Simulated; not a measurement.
MgS (rock salt, Fm-3m) is relaxed with LDA (plane waves, PAW). What lattice parameters of the conventional cell result?

a = 5.129 Å.

Is it a metal or does it have a gap at this level?

A gap of 2.65 eV, indirect.

Measured, for comparison: a (Å) 5.188 [static lattice; 0 K; as given in Tamar Goldzak, Xiao Wang, Hong-Zhou Ye et al., The Journal of Chemical Physics (2022), arXiv:2208.04865] against 5.129. The calculation is for a static lattice.

The cell was relaxed with LDA under the symmetry of its start; phonons on a q-mesh show no instability.

Potentials: the later of the program's two PAW sets.
